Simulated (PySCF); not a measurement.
## `N=C=O`: ΔSCF against reference XPS values

The experiment to reproduce (core binding energies): C 1s of C2 295.89 eV [1]; N 1s of N1 406.44 eV [1]; O 1s of O3 540.16 eV [1]. Sources and the comparison follow the method.

CHNO.
SMILES with atom numbers: `[NH:1]=[C:2]=[O:3]`

Geometry (PBE0-D3(BJ)/def2-TZVP, Å), atoms numbered from 1 in this order:
```xyz
4
CHNO angstrom
N     -0.7934    0.1728    0.4143
C      0.3912   -0.0030    0.5738
O      1.5141   -0.1041    0.8495
H     -1.3233   -0.1284   -0.3840
```

Level of theory: PySCF 2.14.0, delta-SCF UKS SCAN, pcX-3 on the ionised atom, pcseg-2 elsewhere, spin-free X2C. Vertical ΔSCF values, vacuum level as zero.

```
atom          environment  level  this calculation (eV)  reference (eV)  difference (eV)  source
  C2    isocyanate carbon   C 1s                 295.74          295.89            -0.15     [1]
  C2    isocyanate carbon   C 1s                 295.74          295.94            -0.20     [2]
  C2    isocyanate carbon   C 1s                 295.74          297.30            -1.56     [3]
  N1  isocyanate nitrogen   N 1s                 406.37          406.40            -0.03     [2]
  N1  isocyanate nitrogen   N 1s                 406.37          406.44            -0.07     [1]
  N1  isocyanate nitrogen   N 1s                 406.37          408.01            -1.64     [3]
  O3   oxygen bonded to C   O 1s                 540.10          540.14            -0.04     [2]
  O3   oxygen bonded to C   O 1s                 540.10          540.16            -0.06     [1]
  O3   oxygen bonded to C   O 1s                 540.10          542.06            -1.96     [3]
```

[1] measured, gas; Reference energies for non-relativistic core ionization potentials, arXiv:2604.05920
[2] computed, CVS-FCI/ACVTZ, gas; Reference energies for non-relativistic core ionization potentials, arXiv:2604.05920 Note: vertical, non-relativistic; basis ACVTZ (aug-cc-pCVXZ family as the paper defines it).
[3] computed, CVS-FCI/ACVDZ, gas; Reference energies for non-relativistic core ionization potentials, arXiv:2604.05920 Note: vertical, non-relativistic; basis ACVDZ (aug-cc-pCVXZ family as the paper defines it).

Q: How far is it from the measured entries?

A: Over the 3 different measured values (3 distinct lines) the mean signed difference is -0.09 eV, the mean unsigned one 0.09 eV and the largest 0.15 eV; the computed references in the table aren't counted. The calculation is vertical and has no vibrational structure, and measured positions depend on the energy calibration.

Geometry: PBE0-D3(BJ)/def2-TZVP; no solvent, vibrations or thermal averaging.

Run time: the PySCF run behind this (4 atoms in its input) took 16 s of wall time on one thread of Arm Neoverse N1, with a peak memory of 0.5 GiB. The host was shared, so the time is rough.
